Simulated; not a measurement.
# AlH4 (doublet): one geometry, many settings at distance Al1–H4 along a hydrogen transfer = 1.805 Å

What do other methods and options give for AlH4 (doublet) at this geometry, and how long do they take?

Computed with an electronic-structure code, Gaussian basis. Level: the settings change from run to run.

10 further runs of the same task are left out: 1 for a mislabelled method, 7 that didn't finish, 2 set aside as unsound or not needed.

## Step 1: What is computed

The geometry derives from fragments relaxed apart (PBE0/def2-TZVP) and kept rigid, so it is no stationary point. A hydrogen atom is moved between rigid fragments.

5 atoms, charge 0, spin multiplicity 2.

Atoms are counted from 1 here; the program's logs count them from 0.

Bond lengths: Al1–H2 1.586 Å, Al1–H3 1.586 Å, Al1–H4 1.805 Å, H4–H5 0.833 Å. Angles: H2–Al1–H3 120.0°, H2–Al1–H4 120.0°, H3–Al1–H4 120.0°, Al1–H4–H5 180.0°.

## Step 2: BCCD on UHF/6-31G*

Contents of in.yaml:

```yaml
crystal:
  periodic: [false, false, false]
  atoms:
    - {symbol: Al, position_ang: [-0.092858, 0.000000, 0.000000]}
    - {symbol: H, position_ang: [-0.885782, 1.373384, 0.000000]}
    - {symbol: H, position_ang: [-0.885782, -1.373384, 0.000000]}
    - {symbol: H, position_ang: [1.712142, 0.000000, 0.000000]}
    - {symbol: H, position_ang: [2.545142, 0.000000, 0.000000]}
basis:
  gaussian: {orbitals: "6-31G*"}
magnetization: {spin_polarized: true, initial_magnetization: 1}
correlation: {method: bccd, electrons: outside_noble_gas}
```

Launch:

```
dft run in.yaml --threads 1 --pin off --events-out ev --progress --plain --max-ram 2393MiB
```

Standard output:

```text
Functional definition: HF
  name "HF"
  cite "Fock, Z. Phys. 61, 126 (1930) doi:10.1007/BF01340294"
  parent pbe
  exchange = exact_x
  correlation = 0
293 factors; integrals over basis functions are off by at most 7.6e-4 eV
mean field evaluation 1: about -6641.4958 eV, gradient 6.6e0 eV
mean field evaluation 2: about -6641.5078 eV, gradient 6.6e0 eV
mean field evaluation 4: about -6642.1480 eV, gradient 8.4e-1 eV
mean field evaluation 8: about -6642.1676 eV, gradient 8.2e-4 eV
mean field evaluation 16: about -6642.1633 eV, gradient 3.7e-1 eV
mean field evaluation 32: about -6641.5663 eV, gradient 1.5e0 eV
mean field evaluation 64: about -6641.0842 eV, gradient 5.0e-4 eV
mean field -6642.16764464 eV, -244.0951587176 hartree, gradient 2.0e-6 eV, S^2 0.769387; 4 other end points of the search recorded, 0 dependent functions left out
determinant -6642.16764464 eV, -244.0951587176 hartree, with singles and doubles -6644.41629622 eV, -244.1777951389 hartree
determinant -6641.08418801 eV, -244.0553424208 hartree, with singles and doubles -6643.63553555 eV, -244.1491027135 hartree
5 core orbitals not correlated: weight in the atoms' cores, before any rotation towards them, 1.000 or more for the frozen orbitals, at most 0.000 for the correlated occupied ones
reference -6642.16764464 eV, -244.0951587176 hartree; 4, 3 occupied and 18, 19 virtual orbitals, 293 factors
second order -1.60632914 eV of doubles, -0.00000000 eV of singles
cycle   1  -2.24867150 eV  change   -2.0e-5 eV  update   3.4e-3
cycle   2  -2.24734224 eV  change    1.3e-3 eV  update   1.1e-3
cycle   3  -2.24736348 eV  change   -2.1e-5 eV  update   5.5e-4
cycle   4  -2.24760224 eV  change   -2.4e-4 eV  update   1.9e-4
cycle   5  -2.24764532 eV  change   -4.3e-5 eV  update   6.0e-5
cycle   6  -2.24765316 eV  change   -7.8e-6 eV  update   2.1e-5
cycle   7  -2.24765811 eV  change   -5.0e-6 eV  update   7.4e-6
Total energy: -6644.41530275 eV, -244.1777586295 hartree
```

It took 0.63 s on 1 thread of Arm Neoverse V1, shared host.

From the report: ⟨S²⟩ of the determinant 0.769 (pure doublet: 0.75); correlation -2.2477 eV; largest double amplitude 0.04.

## Step 3: CCSD on ROHF/6-31++G**

in.yaml: that of step 2 with these lines changed.

```diff
@@ -9,4 +9,5 @@
 basis:
-  gaussian: {orbitals: "6-31G*"}
-magnetization: {spin_polarized: true, initial_magnetization: 1}
-correlation: {method: bccd, electrons: outside_noble_gas}
+  gaussian: {orbitals: "6-31++G**"}
+magnetization: {spin_polarized: false, initial_magnetization: 1}
+correlation: {method: ccsd, electrons: valence}
+accuracy: high
```

Launched as before.

Standard output:

```text
Functional definition: HF
  name "HF"
  cite "Fock, Z. Phys. 61, 126 (1930) doi:10.1007/BF01340294"
  parent pbe
  exchange = exact_x
  correlation = 0
874 factors; integrals over basis functions are off by at most 3.8e-9 eV
mean field evaluation 1: about -6641.6407 eV, gradient 8.1e0 eV
mean field evaluation 2: about -6641.6620 eV, gradient 8.1e0 eV
mean field evaluation 4: about -6642.2846 eV, gradient 3.4e-1 eV
mean field evaluation 8: about -6642.2857 eV, gradient 9.6e-5 eV
mean field evaluation 16: about -6642.2534 eV, gradient 3.4e-1 eV
mean field evaluation 32: about -6641.2687 eV, gradient 9.2e-1 eV
mean field evaluation 64: about -6641.4917 eV, gradient 6.6e0 eV
mean field evaluation 96: about -6638.6280 eV, gradient 1.7e-3 eV
mean field -6642.28565857 eV, -244.0994956496 hartree, gradient 4.7e-8 eV, S^2 0.750000; 4 other end points of the search recorded, 0 dependent functions left out
mean field evaluation 128: about -6642.2848 eV, gradient 1.7e0 eV
determinant -6642.28565857 eV, -244.0994956496 hartree, with singles and doubles -6645.37208453 eV, -244.2129197116 hartree
determinant -6641.16795383 eV, -244.0584207579 hartree, with singles and doubles -6644.41921260 eV, -244.1779023141 hartree
5 core orbitals not correlated: weight in the atoms' cores, before any rotation towards them, 1.000 or more for the frozen orbitals, at most 0.000 for the correlated occupied ones
reference -6642.28565857 eV, -244.0994956496 hartree; 4, 3 occupied and 38, 39 virtual orbitals, 874 factors
second order -2.33186556 eV of doubles, -0.06087494 eV of singles
cycle   1  -3.04590328 eV  change   -1.9e-1 eV  update   1.6e-2
cycle   2  -3.05051923 eV  change   -4.6e-3 eV  update   5.3e-3
cycle   3  -3.05347612 eV  change   -3.0e-3 eV  update   2.0e-3
cycle   4  -3.05408749 eV  change   -6.1e-4 eV  update   6.3e-4
cycle   5  -3.05422171 eV  change   -1.3e-4 eV  update   2.7e-4
cycle   6  -3.05429735 eV  change   -7.6e-5 eV  update   1.1e-4
cycle   7  -3.05431742 eV  change   -2.0e-5 eV  update   3.9e-5
cycle   8  -3.05431265 eV  change    4.8e-6 eV  update   1.2e-5
cycle   9  -3.05431057 eV  change    2.1e-6 eV  update   3.6e-6
cycle  10  -3.05431059 eV  change   -2.5e-8 eV  update   1.3e-6
cycle  11  -3.05431078 eV  change   -1.9e-7 eV  update   4.8e-7
cycle  12  -3.05431080 eV  change   -1.5e-8 eV  update   2.0e-7
cycle  13  -3.05431081 eV  change   -9.5e-9 eV  update   7.3e-8
cycle  14  -3.05431082 eV  change   -1.5e-8 eV  update   3.0e-8
cycle  15  -3.05431082 eV  change   7.3e-10 eV  update   1.6e-8
cycle  16  -3.05431073 eV  change    9.0e-8 eV  update   5.0e-8
cycle  17  -3.05431071 eV  change    2.4e-8 eV  update   1.5e-8
cycle  18  -3.05431070 eV  change    5.3e-9 eV  update   4.6e-9
cycle  19  -3.05431070 eV  change   5.7e-10 eV  update   1.6e-9
cycle  20  -3.05431070 eV  change  -5.7e-11 eV  update  5.5e-10
Total energy: -6645.33996927 eV, -244.2117394976 hartree
```

It took 2.4 s on 1 thread of Arm Neoverse V1, shared host.

From the report: correlation -3.0543 eV; T1 0.021; largest double amplitude 0.03.

## Step 4: CCSD/6-31G

in.yaml: that of step 3 with these lines changed.

```diff
@@ -9,5 +9,5 @@
 basis:
-  gaussian: {orbitals: "6-31++G**"}
-magnetization: {spin_polarized: false, initial_magnetization: 1}
-correlation: {method: ccsd, electrons: valence}
-accuracy: high
+  gaussian: {orbitals: 6-31G}
+magnetization: {spin_polarized: true, initial_magnetization: 1}
+hamiltonian: {xc: {name: PBE}}
+correlation: {method: ccsd, electrons: outside_noble_gas}
```

Same command.

Standard output:

```text
Functional definition: PBE
  name "PBE"
  cite "Perdew, Burke & Ernzerhof, Phys. Rev. Lett. 77, 3865 (1996) doi:10.1103/PhysRevLett.77.3865"
  parent pbe
  parameter kappa = 0.804
  parameter beta = 0.06672455060314922
  exchange = pbe_x(kappa = kappa, mu = beta*pi^2/3)
  correlation = pbe_c(beta = beta)
266 factors; integrals over basis functions are off by at most 7.6e-4 eV
mean field evaluation 1: about -6653.0247 eV, gradient 9.0e0 eV
mean field evaluation 2: about -6653.0190 eV, gradient 9.0e0 eV
mean field evaluation 4: about -6653.7256 eV, gradient 8.8e-1 eV
mean field evaluation 8: about -6653.7336 eV, gradient 6.4e-3 eV
mean field evaluation 16: about -6652.6215 eV, gradient 4.6e0 eV
mean field evaluation 32: about -6653.6570 eV, gradient 8.3e-1 eV
mean field -6653.73356091 eV, -244.5201983007 hartree, gradient 4.3e-6 eV, S^2 0.752566; 6 other end points of the search recorded, 0 dependent functions left out
5 core orbitals not correlated: weight in the atoms' cores, before any rotation towards them, 1.000 or more for the frozen orbitals, at most 0.000 for the correlated occupied ones
reference -6641.30473999 eV, -244.0634475567 hartree; 4, 3 occupied and 12, 13 virtual orbitals, 266 factors
second order -1.41977812 eV of doubles, -0.15537997 eV of singles
cycle   1  -1.93199942 eV  change   -3.6e-1 eV  update   4.9e-2
cycle   2  -2.09351351 eV  change   -1.6e-1 eV  update   2.0e-2
cycle   3  -2.10313656 eV  change   -9.6e-3 eV  update   5.3e-3
cycle   4  -2.10429542 eV  change   -1.2e-3 eV  update   1.6e-3
cycle   5  -2.10423901 eV  change    5.6e-5 eV  update   5.9e-4
cycle   6  -2.10427077 eV  change   -3.2e-5 eV  update   1.9e-4
cycle   7  -2.10433526 eV  change   -6.4e-5 eV  update   6.0e-5
cycle   8  -2.10433884 eV  change   -3.6e-6 eV  update   2.3e-5
cycle   9  -2.10433245 eV  change    6.4e-6 eV  update   7.5e-6
Total energy: -6643.40907245 eV, -244.1407803480 hartree
```

Wall time 2 s (1 thread of Arm Neoverse V1, shared host).

From the report: ⟨S²⟩ of the determinant 0.753 (pure doublet: 0.75); correlation -2.1043 eV; T1 0.020; largest double amplitude 0.05. The orbitals are Kohn-Sham ones, so correlation energy and T1 don't compare with those on Hartree-Fock orbitals.

## Step 5: CASSCF(1,6)/def2-SVP

in.yaml: that of step 4 with these lines changed.

```diff
@@ -9,5 +9,5 @@
 basis:
-  gaussian: {orbitals: 6-31G}
-magnetization: {spin_polarized: true, initial_magnetization: 1}
-hamiltonian: {xc: {name: PBE}}
-correlation: {method: ccsd, electrons: outside_noble_gas}
+  gaussian: {orbitals: def2-SVP}
+magnetization: {spin_polarized: false, initial_magnetization: 1}
+correlation: {active_space: {window: {electrons: 1, orbitals: 6}}}
+output: {forces: true}
```

Launched as before.

Standard output:

```text
Functional definition: HF
  name "HF"
  cite "Fock, Z. Phys. 61, 126 (1930) doi:10.1007/BF01340294"
  parent pbe
  exchange = exact_x
  correlation = 0
366 factors; integrals over basis functions are off by at most 1.4e-3 eV
mean field evaluation 1: about -6639.8854 eV, gradient 8.1e0 eV
mean field evaluation 2: about -6639.8878 eV, gradient 8.1e0 eV
mean field evaluation 4: about -6640.4392 eV, gradient 3.5e-1 eV
mean field evaluation 8: about -6640.4402 eV, gradient 2.2e-6 eV
mean field evaluation 16: about -6639.3853 eV, gradient 2.2e-6 eV
mean field evaluation 32: about -6639.3859 eV, gradient 1.7e-3 eV
mean field -6640.44019886 eV, -244.0316762560 hartree, gradient 8.6e-7 eV, S^2 0.750000; 6 other end points of the search recorded, 0 dependent functions left out
reference -6640.44019886 eV, -244.0316762560 hartree; 9, 8 occupied and 29, 30 virtual orbitals, 366 factors
state -6640.44019886 eV, -244.0316762560 hartree
the calculation of the forces begins
Total energy: -6640.44019886 eV, -244.0316762560 hartree
Atom 0 at    -0.092858     0.000000     0.000000 Å, force    -1.575997     0.000000    -0.000000 eV/Å
Atom 1 at    -0.885782     1.373384     0.000000 Å, force    -0.128089     0.047328     0.000000 eV/Å
Atom 2 at    -0.885782    -1.373384     0.000000 Å, force    -0.128089    -0.047328     0.000000 eV/Å
Atom 3 at     1.712142     0.000000     0.000000 Å, force     1.394481     0.000000     0.000000 eV/Å
Atom 4 at     2.545142     0.000000     0.000000 Å, force     0.437693    -0.000000     0.000000 eV/Å
Dipole moment:     0.076768    -0.000000    -0.000000 e Å
```

It took 0.6 s on 1 thread of Arm Neoverse V1, shared host.

From the report: 6 determinants; active occupations 1.00, 0.00, 0.00, 0.00, 0.00, 0.00. With so small a space the active step adds no correlation: the energy is the mean field's.

## Step 6: CISD/6-31G

in.yaml: that of step 5 with these lines changed.

```diff
@@ -9,5 +9,5 @@
 basis:
-  gaussian: {orbitals: def2-SVP}
+  gaussian: {orbitals: 6-31G}
 magnetization: {spin_polarized: false, initial_magnetization: 1}
-correlation: {active_space: {window: {electrons: 1, orbitals: 6}}}
+correlation: {active_space: {ras: {orbitals: [3, 1, 12], electrons: 7, max_holes: 2, max_particles: 2}, fixed_orbitals: true}}
 output: {forces: true}
```

The command is unchanged.

Standard output:

```text
Functional definition: HF
  name "HF"
  cite "Fock, Z. Phys. 61, 126 (1930) doi:10.1007/BF01340294"
  parent pbe
  exchange = exact_x
  correlation = 0
266 factors; integrals over basis functions are off by at most 7.6e-4 eV
mean field evaluation 1: about -6641.0132 eV, gradient 6.5e0 eV
mean field evaluation 2: about -6641.0156 eV, gradient 6.5e0 eV
mean field evaluation 4: about -6641.4647 eV, gradient 2.6e-1 eV
mean field evaluation 8: about -6641.4654 eV, gradient 7.4e-4 eV
mean field evaluation 16: about -6640.5479 eV, gradient 3.9e-4 eV
mean field evaluation 32: about -6640.5546 eV, gradient 5.7e-3 eV
mean field -6641.46536064 eV, -244.0693502567 hartree, gradient 2.3e-6 eV, S^2 0.750000; 6 other end points of the search recorded, 0 dependent functions left out
reference -6641.46536064 eV, -244.0693502567 hartree; 9, 8 occupied and 12, 13 virtual orbitals, 266 factors
state -6643.40961183 eV, -244.1408001699 hartree
the calculation of the forces begins
Total energy: -6643.40961183 eV, -244.1408001699 hartree
Atom 0 at    -0.092858     0.000000     0.000000 Å, force    -1.148325    -0.000000     0.000000 eV/Å
Atom 1 at    -0.885782     1.373384     0.000000 Å, force    -0.464437     0.553009    -0.000000 eV/Å
Atom 2 at    -0.885782    -1.373384     0.000000 Å, force    -0.464437    -0.553009    -0.000000 eV/Å
Atom 3 at     1.712142     0.000000     0.000000 Å, force     1.725573    -0.000000     0.000000 eV/Å
Atom 4 at     2.545142     0.000000     0.000000 Å, force     0.351627    -0.000000    -0.000000 eV/Å
Dipole moment:     0.099980    -0.000000    -0.000000 e Å
```

Run time: 0.51 s. Hardware: 1 thread of Arm Neoverse V1, shared host.

From the report: 1,325 determinants.

[end of part 1 of 2]
